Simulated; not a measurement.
# BN₂H (triplet): PBE, BLYP, r2SCAN, B97M-V, PBE0, B3LYP over vertical spin and charge gaps, def2-QZVPP, part 2 of 3

Gaussian basis; def2-QZVPP, all electrons in the functionals. The steps go on from the part before.

### Step 14. r2SCAN, charge 0, quintet

The input, in.yaml:

```yaml
crystal:
  periodic: [false, false, false]
  atoms:
    - {symbol: B, position_ang: [0.000000, 0.000000, -0.524525]}
    - {symbol: N, position_ang: [0.000000, 0.000000, -1.923525]}
    - {symbol: N, position_ang: [0.000000, 0.000000, 0.727375]}
    - {symbol: H, position_ang: [0.000000, 0.000000, 1.720675]}
basis:
  gaussian: {orbitals: "def2-QZVPP.json"}
magnetization: {spin_polarized: true, initial_magnetization: 4}
hamiltonian: {xc: {name: r2SCAN}}
```

Run with:

```bash
$ dft run in.yaml --threads 1 --pin off --events-out ev --progress --plain --max-ram 2393MiB
```

Standard output (excerpt; [...] marks lines left out):

```text
Functional definition: r2SCAN
  name "r2SCAN"
  cite "Furness, Kaplan, Ning, Perdew & Sun, J. Phys. Chem. Lett. 11, 8208 (2020) doi:10.1021/acs.jpclett.0c02405"
  cite "Furness, Kaplan, Ning, Perdew & Sun, J. Phys. Chem. Lett. 11, 9248 (2020) doi:10.1021/acs.jpclett.0c03077"
  parent r2scan
[...]
601 factors; their error is unknown
[...]
mean field -3661.82160510 eV, -134.5694619154 hartree, gradient 1.9e-5 eV, S^2 6.019348; 10 other end points of the search recorded, 0 dependent functions left out
reference -3661.82161696 eV, -134.5694623515 hartree; 12, 8 occupied and 189, 193 virtual orbitals, 601 factors
Total energy: -3661.82161696 eV, -134.5694623515 hartree
```

Run time: 1.8 min. Hardware: 1 thread of Arm Neoverse V2, shared host; peak memory 0.47 GiB.

From the report: ⟨S²⟩ of the determinant 6.019 (pure quintet: 6.00).

From charge 0, triplet: +175.3 kcal/mol.

### Step 15. r2SCAN, charge 1, doublet

in.yaml, as its differences from that of step 14:

```diff
@@ -9,3 +9,4 @@
   gaussian: {orbitals: "def2-QZVPP.json"}
-magnetization: {spin_polarized: true, initial_magnetization: 4}
+total_charge: 1
+magnetization: {spin_polarized: true, initial_magnetization: 1}
 hamiltonian: {xc: {name: r2SCAN}}
```

Launched as before.

Standard output (excerpt; [...] marks lines left out):

```text
Functional definition: r2SCAN
  name "r2SCAN"
  cite "Furness, Kaplan, Ning, Perdew & Sun, J. Phys. Chem. Lett. 11, 8208 (2020) doi:10.1021/acs.jpclett.0c02405"
  cite "Furness, Kaplan, Ning, Perdew & Sun, J. Phys. Chem. Lett. 11, 9248 (2020) doi:10.1021/acs.jpclett.0c03077"
  parent r2scan
[...]
601 factors; their error is unknown
[...]
mean field -3658.12389991 eV, -134.4335737561 hartree, gradient 4.1e-5 eV, S^2 1.436323; 9 other end points of the search recorded, 0 dependent functions left out
reference -3658.12390997 eV, -134.4335741260 hartree; 10, 9 occupied and 191, 192 virtual orbitals, 601 factors
Total energy: -3658.12390997 eV, -134.4335741260 hartree
```

It took 43 s on 1 thread of Arm Neoverse V2, shared host; peak memory 0.39 GiB.

From the report: ⟨S²⟩ of the determinant 1.436 (pure doublet: 0.75). The determinant is far from a pure spin state, so its energy mixes those of several spin states (harmless only where they are near-degenerate, as at dissociation).

From charge 0, triplet: +260.6 kcal/mol.

### Step 16. r2SCAN, charge 1, quartet

in.yaml, as its differences from that of step 15:

```diff
@@ -10,3 +10,3 @@
 total_charge: 1
-magnetization: {spin_polarized: true, initial_magnetization: 1}
+magnetization: {spin_polarized: true, initial_magnetization: 3}
 hamiltonian: {xc: {name: r2SCAN}}
```

The command is unchanged.

Standard output (excerpt; [...] marks lines left out):

```text
Functional definition: r2SCAN
  name "r2SCAN"
  cite "Furness, Kaplan, Ning, Perdew & Sun, J. Phys. Chem. Lett. 11, 8208 (2020) doi:10.1021/acs.jpclett.0c02405"
  cite "Furness, Kaplan, Ning, Perdew & Sun, J. Phys. Chem. Lett. 11, 9248 (2020) doi:10.1021/acs.jpclett.0c03077"
  parent r2scan
[...]
601 factors; their error is unknown
[...]
mean field -3657.61159974 eV, -134.4147470721 hartree, gradient 1.0e-5 eV, S^2 3.770434; 10 other end points of the search recorded, 0 dependent functions left out
reference -3657.61160989 eV, -134.4147474452 hartree; 11, 8 occupied and 190, 193 virtual orbitals, 601 factors
Total energy: -3657.61160989 eV, -134.4147474452 hartree
```

Run time: 86 s. Hardware: 1 thread of Arm Neoverse V2, shared host; peak memory 0.41 GiB.

From the report: ⟨S²⟩ of the determinant 3.770 (pure quartet: 3.75).

From charge 0, triplet: +272.4 kcal/mol.

### Step 17. B97M-V, charge 0, triplet

in.yaml, as its differences from that of step 16:

```diff
@@ -9,4 +9,3 @@
   gaussian: {orbitals: "def2-QZVPP.json"}
-total_charge: 1
-magnetization: {spin_polarized: true, initial_magnetization: 3}
-hamiltonian: {xc: {name: r2SCAN}}
+magnetization: {spin_polarized: true, initial_magnetization: 2}
+hamiltonian: {xc: {name: B97M-V}}
```

Launched as before.

Standard output (excerpt; [...] marks lines left out):

```text
Functional definition: B97M-V
  name "B97M-V"
  cite "Mardirossian & Head-Gordon, J. Chem. Phys. 142, 074111 (2015) doi:10.1063/1.4907719"
  cite "Becke, J. Chem. Phys. 107, 8554 (1997) doi:10.1063/1.475007"
  cite "Vydrov & Van Voorhis, J. Chem. Phys. 133, 244103 (2010) doi:10.1063/1.3521275"
  # Of w^i u^j: cxij and so on, Table III.
[...]
  gx(w, u) = cx00 + cx01*u + cx02*u^2 + (cx10 + cx11*u)*w
[...]
  gos(w, u) = cos00 + cos01*u + cos03*u^3 + cos10*w + cos32*w^3*u^2
[...]
      + integral(e_c_pw_mod_opposite_spin*gos(b97_w_opposite, b97_u_opposite)) + vv10(b, c)
601 factors; their error is unknown
[...]
mean field -3671.20679600 eV, -134.9143613196 hartree, gradient 3.2e-5 eV, S^2 2.029477; 0 other end points of the search recorded, 0 dependent functions left out
reference -3671.20685062 eV, -134.9143633268 hartree; 11, 9 occupied and 190, 192 virtual orbitals, 601 factors
Total energy: -3671.20685062 eV, -134.9143633268 hartree
```

Wall time 15 s (1 thread of Arm Neoverse V2, shared host); peak memory 0.28 GiB.

From the report: ⟨S²⟩ of the determinant 2.029 (pure triplet: 2.00).

### Step 18. B97M-V, charge 0, singlet

in.yaml, as its differences from that of step 17:

```diff
@@ -9,3 +9,3 @@
   gaussian: {orbitals: "def2-QZVPP.json"}
-magnetization: {spin_polarized: true, initial_magnetization: 2}
+magnetization: {spin_polarized: true, initial_magnetization: 0}
 hamiltonian: {xc: {name: B97M-V}}
```

Launched as before.

Standard output (excerpt; [...] marks lines left out):

```text
Functional definition: B97M-V
  name "B97M-V"
  cite "Mardirossian & Head-Gordon, J. Chem. Phys. 142, 074111 (2015) doi:10.1063/1.4907719"
  cite "Becke, J. Chem. Phys. 107, 8554 (1997) doi:10.1063/1.475007"
  cite "Vydrov & Van Voorhis, J. Chem. Phys. 133, 244103 (2010) doi:10.1063/1.3521275"
  # Of w^i u^j: cxij and so on, Table III.
[...]
  gx(w, u) = cx00 + cx01*u + cx02*u^2 + (cx10 + cx11*u)*w
[...]
  gos(w, u) = cos00 + cos01*u + cos03*u^3 + cos10*w + cos32*w^3*u^2
[...]
      + integral(e_c_pw_mod_opposite_spin*gos(b97_w_opposite, b97_u_opposite)) + vv10(b, c)
601 factors; their error is unknown
[...]
mean field -3670.75411280 eV, -134.8977255187 hartree, gradient 1.4e-5 eV, S^2 1.013612; 8 other end points of the search recorded, 0 dependent functions left out
reference -3670.75416657 eV, -134.8977274949 hartree; 10, 10 occupied and 191, 191 virtual orbitals, 601 factors
Total energy: -3670.75416657 eV, -134.8977274949 hartree
```

It took 2 min on 1 thread of Arm Neoverse V2, shared host; peak memory 0.52 GiB.

From the report: ⟨S²⟩ of the determinant 1.014 (pure singlet: 0.00). The determinant is far from a pure spin state, so its energy mixes those of several spin states (harmless only where they are near-degenerate, as at dissociation).

From charge 0, triplet: +10.4 kcal/mol.

### Step 19. B97M-V, charge 0, quintet

in.yaml, as its differences from that of step 18:

```diff
@@ -9,3 +9,3 @@
   gaussian: {orbitals: "def2-QZVPP.json"}
-magnetization: {spin_polarized: true, initial_magnetization: 0}
+magnetization: {spin_polarized: true, initial_magnetization: 4}
 hamiltonian: {xc: {name: B97M-V}}
```

Same command.

Standard output (excerpt; [...] marks lines left out):

```text
Functional definition: B97M-V
  name "B97M-V"
  cite "Mardirossian & Head-Gordon, J. Chem. Phys. 142, 074111 (2015) doi:10.1063/1.4907719"
  cite "Becke, J. Chem. Phys. 107, 8554 (1997) doi:10.1063/1.475007"
  cite "Vydrov & Van Voorhis, J. Chem. Phys. 133, 244103 (2010) doi:10.1063/1.3521275"
  # Of w^i u^j: cxij and so on, Table III.
[...]
  gx(w, u) = cx00 + cx01*u + cx02*u^2 + (cx10 + cx11*u)*w
[...]
601 factors; their error is unknown
[...]
a density is far from that of the atoms, so the factors are made again for it
1280 factors; integrals over basis functions are off by at most 1.0e-3 eV
mean field -3663.75055043 eV, -134.6403493491 hartree, gradient 4.4e-6 eV, S^2 6.012436; 0 other end points of the search recorded, 0 dependent functions left out
reference -3663.75059694 eV, -134.6403510580 hartree; 12, 8 occupied and 189, 193 virtual orbitals, 1280 factors
Total energy: -3663.75059694 eV, -134.6403510580 hartree
```

Run time: 3.2 min. Hardware: 1 thread of Arm Neoverse V2, shared host; peak memory 0.65 GiB.

From the report: ⟨S²⟩ of the determinant 6.012 (pure quintet: 6.00).

From charge 0, triplet: +171.9 kcal/mol.

### Step 20. B97M-V, charge 1, doublet

in.yaml, as its differences from that of step 19:

```diff
@@ -9,3 +9,4 @@
   gaussian: {orbitals: "def2-QZVPP.json"}
-magnetization: {spin_polarized: true, initial_magnetization: 4}
+total_charge: 1
+magnetization: {spin_polarized: true, initial_magnetization: 1}
 hamiltonian: {xc: {name: B97M-V}}
```

The command is unchanged.

Standard output (excerpt; [...] marks lines left out):

```text
Functional definition: B97M-V
  name "B97M-V"
  cite "Mardirossian & Head-Gordon, J. Chem. Phys. 142, 074111 (2015) doi:10.1063/1.4907719"
  cite "Becke, J. Chem. Phys. 107, 8554 (1997) doi:10.1063/1.475007"
  cite "Vydrov & Van Voorhis, J. Chem. Phys. 133, 244103 (2010) doi:10.1063/1.3521275"
  # Of w^i u^j: cxij and so on, Table III.
[...]
  gx(w, u) = cx00 + cx01*u + cx02*u^2 + (cx10 + cx11*u)*w
[...]
  gos(w, u) = cos00 + cos01*u + cos03*u^3 + cos10*w + cos32*w^3*u^2
[...]
      + integral(e_c_pw_mod_opposite_spin*gos(b97_w_opposite, b97_u_opposite)) + vv10(b, c)
601 factors; their error is unknown
[...]
mean field -3660.01266720 eV, -134.5029846738 hartree, gradient 7.8e-5 eV, S^2 1.397708; 10 other end points of the search recorded, 0 dependent functions left out
reference -3660.01271052 eV, -134.5029862658 hartree; 10, 9 occupied and 191, 192 virtual orbitals, 601 factors
Total energy: -3660.01271052 eV, -134.5029862658 hartree
```

It took 79 s on 1 thread of Arm Neoverse V2, shared host; peak memory 0.45 GiB.

From the report: ⟨S²⟩ of the determinant 1.398 (pure doublet: 0.75). The determinant is far from a pure spin state, so its energy mixes those of several spin states (harmless only where they are near-degenerate, as at dissociation).

From charge 0, triplet: +258.1 kcal/mol.

### Step 21. B97M-V, charge 1, quartet

in.yaml, as its differences from that of step 20:

```diff
@@ -10,3 +10,3 @@
 total_charge: 1
-magnetization: {spin_polarized: true, initial_magnetization: 1}
+magnetization: {spin_polarized: true, initial_magnetization: 3}
 hamiltonian: {xc: {name: B97M-V}}
```

The command is unchanged.

Standard output (excerpt; [...] marks lines left out):

```text
Functional definition: B97M-V
  name "B97M-V"
  cite "Mardirossian & Head-Gordon, J. Chem. Phys. 142, 074111 (2015) doi:10.1063/1.4907719"
  cite "Becke, J. Chem. Phys. 107, 8554 (1997) doi:10.1063/1.475007"
  cite "Vydrov & Van Voorhis, J. Chem. Phys. 133, 244103 (2010) doi:10.1063/1.3521275"
  # Of w^i u^j: cxij and so on, Table III.
[...]
  gx(w, u) = cx00 + cx01*u + cx02*u^2 + (cx10 + cx11*u)*w
[...]
  gos(w, u) = cos00 + cos01*u + cos03*u^3 + cos10*w + cos32*w^3*u^2
[...]
      + integral(e_c_pw_mod_opposite_spin*gos(b97_w_opposite, b97_u_opposite)) + vv10(b, c)
601 factors; their error is unknown
[...]
mean field -3659.46180032 eV, -134.4827406894 hartree, gradient 5.0e-6 eV, S^2 3.765031; 6 other end points of the search recorded, 0 dependent functions left out
reference -3659.46184454 eV, -134.4827423145 hartree; 11, 8 occupied and 190, 193 virtual orbitals, 601 factors
Total energy: -3659.46184454 eV, -134.4827423145 hartree
```

It took 70 s on 1 thread of Arm Neoverse V2, shared host; peak memory 0.46 GiB.

From the report: ⟨S²⟩ of the determinant 3.765 (pure quartet: 3.75).

From charge 0, triplet: +270.8 kcal/mol.

### Step 22. PBE0, charge 0, triplet

in.yaml, as its differences from that of step 21:

```diff
@@ -9,4 +9,4 @@
   gaussian: {orbitals: "def2-QZVPP.json"}
-total_charge: 1
-magnetization: {spin_polarized: true, initial_magnetization: 3}
-hamiltonian: {xc: {name: B97M-V}}
+magnetization: {spin_polarized: true, initial_magnetization: 2}
+hamiltonian: {xc: {name: PBE0}}
+output: {orbitals: {seedname: orbitals}}
```

Launched as before.

Standard output (excerpt; [...] marks lines left out):

```text
Functional definition: PBE0
  name "PBE0"
  cite "Adamo & Barone, J. Chem. Phys. 110, 6158 (1999) doi:10.1063/1.478522"
  cite "Perdew, Burke & Ernzerhof, Phys. Rev. Lett. 77, 3865 (1996) doi:10.1103/PhysRevLett.77.3865"
  parent pbe
[...]
601 factors; their error is unknown
[...]
mean field -3666.95053289 eV, -134.7579465353 hartree, gradient 5.6e-5 eV, S^2 2.034607; 0 other end points of the search recorded, 0 dependent functions left out
reference -3666.95056173 eV, -134.7579475953 hartree; 11, 9 occupied and 190, 192 virtual orbitals, 601 factors
Total energy: -3666.95056173 eV, -134.7579475953 hartree
```

Wall time 5.5 s (1 thread of Arm Neoverse V2, shared host); peak memory 0.3 GiB.

From the report: ⟨S²⟩ of the determinant 2.035 (pure triplet: 2.00).

### Step 23. PBE0, charge 0, singlet

in.yaml, as its differences from that of step 22:

```diff
@@ -9,3 +9,3 @@
   gaussian: {orbitals: "def2-QZVPP.json"}
-magnetization: {spin_polarized: true, initial_magnetization: 2}
+magnetization: {spin_polarized: true, initial_magnetization: 0}
 hamiltonian: {xc: {name: PBE0}}
```

Launched as before.

Standard output (excerpt; [...] marks lines left out):

```text
Functional definition: PBE0
  name "PBE0"
  cite "Adamo & Barone, J. Chem. Phys. 110, 6158 (1999) doi:10.1063/1.478522"
  cite "Perdew, Burke & Ernzerhof, Phys. Rev. Lett. 77, 3865 (1996) doi:10.1103/PhysRevLett.77.3865"
  parent pbe
[...]
601 factors; their error is unknown
[...]
mean field -3666.48929701 eV, -134.7409964293 hartree, gradient 8.4e-5 eV, S^2 1.019308; 7 other end points of the search recorded, 0 dependent functions left out
reference -3666.48932531 eV, -134.7409974695 hartree; 10, 10 occupied and 191, 191 virtual orbitals, 601 factors
Total energy: -3666.48932531 eV, -134.7409974695 hartree
```

Wall time 26 s (1 thread of Arm Neoverse V2, shared host); peak memory 0.43 GiB.

From the report: ⟨S²⟩ of the determinant 1.019 (pure singlet: 0.00). The determinant is far from a pure spin state, so its energy mixes those of several spin states (harmless only where they are near-degenerate, as at dissociation).

From charge 0, triplet: +10.6 kcal/mol.

### Step 24. PBE0, charge 0, quintet

in.yaml, as its differences from that of step 23:

```diff
@@ -9,3 +9,3 @@
   gaussian: {orbitals: "def2-QZVPP.json"}
-magnetization: {spin_polarized: true, initial_magnetization: 0}
+magnetization: {spin_polarized: true, initial_magnetization: 4}
 hamiltonian: {xc: {name: PBE0}}
```

Launched as before.

Standard output (excerpt; [...] marks lines left out):

```text
Functional definition: PBE0
  name "PBE0"
  cite "Adamo & Barone, J. Chem. Phys. 110, 6158 (1999) doi:10.1063/1.478522"
  cite "Perdew, Burke & Ernzerhof, Phys. Rev. Lett. 77, 3865 (1996) doi:10.1103/PhysRevLett.77.3865"
  parent pbe
[...]
601 factors; their error is unknown
[...]
a density is far from that of the atoms, so the factors are made again for it
1277 factors; integrals over basis functions are off by at most 1.0e-3 eV
mean field -3659.38392034 eV, -134.4798786530 hartree, gradient 3.8e-6 eV, S^2 6.013104; 0 other end points of the search recorded, 0 dependent functions left out
reference -3659.38394376 eV, -134.4798795137 hartree; 12, 8 occupied and 189, 193 virtual orbitals, 1277 factors
Total energy: -3659.38394376 eV, -134.4798795137 hartree
```

Wall time 39 s (1 thread of Arm Neoverse V2, shared host); peak memory 0.53 GiB.

From the report: ⟨S²⟩ of the determinant 6.013 (pure quintet: 6.00).

From charge 0, triplet: +174.5 kcal/mol.

(Continued in part 3 of 3.)
